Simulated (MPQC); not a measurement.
**OH (SMILES [OH]): UPBE/aug-cc-pVTZ**

Aim: the vertical electron affinity of OH at UPBE/aug-cc-pVTZ, from 2 runs. 

Program for the calculation: MPQC 2.3.1.

12 further runs of the same task are left out: 1 that didn't finish, 11 set aside as unsound or not needed.

**Experimental background.**

The best established values for the free radical concern the A ²Σ⁺–X ²Π transition. Comb-referenced laser-induced fluorescence on a cold molecular beam puts the v = 0 origin of A at 971954529.2 MHz for ¹⁶OH and at 973940524.8 MHz for ¹⁶OD, the latter with errors of 0.021 and 0.062 MHz [1]. These are origins of an effective Hamiltonian written in N². The stretch is softer in A than in X, so zero-point energy lowers the origin by roughly 280 cm⁻¹ in OH and 200 cm⁻¹ in OD relative to the difference between the potential minima.

For OD, a fit to earlier term values gives 32528.873 cm⁻¹, counted from the lowest X level [2]. This is about 42 cm⁻¹ above the beam value because the zero of energy differs.

The rotational constants of A (v = 0) are 508601.5809 ± 0.0053 MHz for OH and 271124.841 ± 0.013 MHz for OD [1]. For X (v = 0), a global fit from earlier work gives 555661.4693 and 296158.6891 MHz [1], while another set based on earlier data has 18.5504 and 9.8831 cm⁻¹ [2]. The two OH values differ by about 0.016 cm⁻¹, probably through the form of the Hamiltonian. The spin-orbit constant of X in OH, also from earlier data, is −139.0746 cm⁻¹ [2].

Hyperfine constants of A (v = 0) come from fits that join the beam lines to earlier splittings. For the proton, b_F is 772.077 ± 0.026 MHz and c is 161.732 ± 0.068 MHz; for the deuteron they are 118.468 ± 0.020 and 24.863 ± 0.056 MHz, with eQq₀ = 0.277 ± 0.026 MHz [1]. The ratios of H to D, near 6.5, are those expected from the nuclear moments.

The D ²Σ⁻ state was measured by vacuum-ultraviolet Fourier-transform absorption in discharges through water vapour and helium. Counted from the lowest X level, its v = 0 and v = 1 origins are 81798.3457 ± 0.0084 and 84361.745 ± 0.033 cm⁻¹ in OH, and 81904.8700 ± 0.0092 and 83813.5024 ± 0.0059 cm⁻¹ in OD [2]. The vibrational intervals are thus 2563.40 and 1908.63 cm⁻¹. In OD, B is 8.22893 ± 0.00045 cm⁻¹ for v = 0 and 8.0568 ± 0.0059 cm⁻¹ for v = 1 [2].

Matrix values are less direct. The OH stretch lies at 3548.5 cm⁻¹ in irradiated, carbon-doped solid argon at 10 K [4]. A harmonic frequency for the free radical should be roughly 190 cm⁻¹ higher, mostly through anharmonicity, with some 20 cm⁻¹ due to the matrix. In solid neon at 7 K, OH from photolysed trace water shows sharp lines at 308 and 283 nm [3], which match the 0–0 and 1–0 bands of A–X.

The most doubtful value for structural comparison is B = 15.201 ± 0.014 cm⁻¹ for D (v = 0) in OH, a locally perturbed level fitted with higher-order terms [2]. It is about two per cent below what mass scaling from OD gives.

Sources

[1] "Precision spectra of $A\, ^2\Sigma^+,v'=0 \leftarrow X\, ^2\Pi_{3/2},v''=0,J''=3/2$ transitions in $^{16}$OH and $^{16}$OD" (2018, arXiv:1805.10194)
[2] "High-resolution one-photon absorption spectroscopy of the $D\,{}^2\Sigma^- \leftarrow X\,{}^2\Pi$ system of radical OH and OD" (2017, arXiv:1709.02509)
[3] "Can neutral and ionized PAHs be carriers of the UV extinction bump and the diffuse interstellar bands?" (2011, arXiv:1108.2972)
[4] "Laboratory experiments on the low temperature formation of carbonaceous grains in the ISM" (2017, arXiv:1710.08445)

The runs below aren't set against these values.

## Step 1: The molecule

OH: 2 atoms, total charge 0, spin state doublet. As SMILES, `[OH]`. The shape is that of a PBE0-D4/def2-TZVP optimisation.

Bond lengths: O1–H2 0.973 Å.

## Step 2: A single-point energy at UPBE/aug-cc-pVTZ

Input file run.in:

```
% HO
molecule<Molecule>: (
  symmetry = c1
  unit = angstrom
  { atoms geometry } = {
    O  [ 0.415880    -0.133150     0.214550 ]
    H  [ -0.415880     0.133150    -0.214550 ]
  }
)
basis<GaussianBasisSet>: (
  name = "aug-cc-pVTZ"
  molecule = $:molecule
  basisdir = "."
  puream = yes
)
mpqc: (
  checkpoint = no
  savestate = no
  restart = no
  do_energy = yes
  do_gradient = no
  optimize = no
  mole<UKS>: (
    molecule = $:molecule
    basis = $:basis
    total_charge = 0
    multiplicity = 2
    memory = 1000000000
    print_evals = yes
    print_npa = yes
    maxiter = 120
    value_accuracy = 1e-08
    functional<StdDenFunctional>: ( name = "PBE" )
    integrator<RadialAngularIntegrator>: ( grid = xfine )
    guess_wavefunction<UHF>: (
      molecule = $:molecule
      total_charge = 0
      multiplicity = 2
      memory = 1000000000
      value_accuracy = 1e-3
      basis<GaussianBasisSet>: (
        name = "MINI (Huzinaga)"
        molecule = $:molecule
      )
    )
  )
)
```

The basis set aug-cc-pVTZ is read from a file made from the Basis Set Exchange's data (not shown).

On the command line:

```console
$ mpqc run.in > run.out
```

What it wrote, cut to the lines that bear on the results:

```text
MPQC: Massively Parallel Quantum Chemistry
[...]
      USCF::init: total charge = 0
[...]
      iter     1 energy =  -74.4629151296 delta = 8.33023e-01
[...]
  Integrated electron density error = 0.000048881660
  iter     1 energy =  -75.3859699442 delta = 7.71778e-02
  Integrated electron density error = 0.000057509546
  iter     2 energy =  -75.5223427235 delta = 2.72784e-02
[...]
  Integrated electron density error = 0.000000073003
  iter    50 energy =  -75.6824679630 delta = 4.68344e-08
  Integrated electron density error = 0.000000073003
  iter    51 energy =  -75.6824679630 delta = 3.14312e-08
  Integrated electron density error = 0.000000073001
  iter    52 energy =  -75.6824679630 delta = 6.90974e-08
  Integrated electron density error = 0.000000073003
  iter    53 energy =  -75.6824679630 delta = 4.17435e-08
[...]
  <S^2>      = 0.752318
  total scf energy =  -75.6824679630
Value of the MolecularEnergy:  -75.6824679630
[...]
        symmetry = c1
[...]
        nbasis = 69
[...]
      nalpha = 5
      nbeta = 4
[...]
```

Run time: 88 s. Hardware: 1 thread of Arm Neoverse N1, shared host; peak memory 0.53 GiB.

## Step 3: The singlet anion, same level

Input file job.in:

```
molecule<Molecule>: (
   symmetry = c1
   unit = bohr
   { atoms geometry } = {
      O  [ 0.78589930  -0.25161703   0.40544074 ]
      H  [ -0.78589930   0.25161703  -0.40544074 ]
   }
)
basis<GaussianBasisSet>: (
   name = "aug-cc-pVTZ"
   molecule = $:molecule
   basisdir = "."
   puream = yes
)
mpqc: (
   checkpoint = no
   savestate = no
   restart = no
   do_energy = yes
   do_gradient = no
   optimize = no
   mole<CLKS>: (
      molecule = $:molecule
      basis = $:basis
      total_charge = -1
      memory = 1000000000
      print_evals = yes
      print_npa = yes
      maxiter = 120
      value_accuracy = 1e-08
      functional<StdDenFunctional>: ( name = "PBE" )
      integrator<RadialAngularIntegrator>: ( grid = xfine )
      guess_wavefunction<ExtendedHuckelWfn>: (
         molecule = $:molecule
         total_charge = -1
         multiplicity = 1
         basis<GaussianBasisSet>: (
            name = "STO-3G"
            molecule = $:molecule
         )
      )
   )
)
```

The basis set aug-cc-pVTZ is read from a file made from the Basis Set Exchange's data (not shown).

On the command line:

```console
$ mpqc -o job.out job.in
```

What it wrote, cut to the lines that bear on the results:

```text
MPQC: Massively Parallel Quantum Chemistry
[...]
  CLSCF::init: total charge = -1
[...]
  nbasis = 69
[...]
  Integrated electron density error = 0.000020390883
  iter     1 energy =  -74.6488671713 delta = 8.42294e-02
  Integrated electron density error = -0.000305515459
  iter     2 energy =  -70.4534747481 delta = 1.23626e+00
[...]
  Integrated electron density error = 0.000000075496
  iter    13 energy =  -75.7543132808 delta = 2.05104e-06
  Integrated electron density error = 0.000000075496
  iter    14 energy =  -75.7543132808 delta = 1.57103e-06
  Integrated electron density error = 0.000000075496
  iter    15 energy =  -75.7543132808 delta = 3.03600e-07
  Integrated electron density error = 0.000000075495
  iter    16 energy =  -75.7543132808 delta = 8.82977e-08
[...]
  LUMO is     6   A =   0.134022
  total scf energy =  -75.7543132808
Value of the MolecularEnergy:  -75.7543132808
[...]
        symmetry = c1
[...]
```

It took 17 s on 1 thread of Arm Neoverse N1, shared host; peak memory 0.44 GiB.

## Step 4: Results

At UPBE/aug-cc-pVTZ:

| quantity | value |
| --- | --- |
| doublet OH: total energy | -75.68247 Eh |
| doublet OH: ⟨S²⟩ | 0.752 |
| singlet anion: total energy | -75.75431 Eh |
| singlet anion: HOMO energy | 2.20 eV |
| singlet anion: LUMO energy | 3.65 eV |
| singlet anion: HOMO–LUMO gap (to an unbound level, set by the basis) | 1.44 eV |
| vertical electron affinity (to the singlet anion) | 1.955 eV |

In words: At fixed nuclei the extra electron is bound by 1.96 eV (189 kJ/mol). The HOMO (singlet anion) lies at positive energy, 2.20 eV, as semi-local functionals often give for anions; only total energies tell whether the electron is bound.
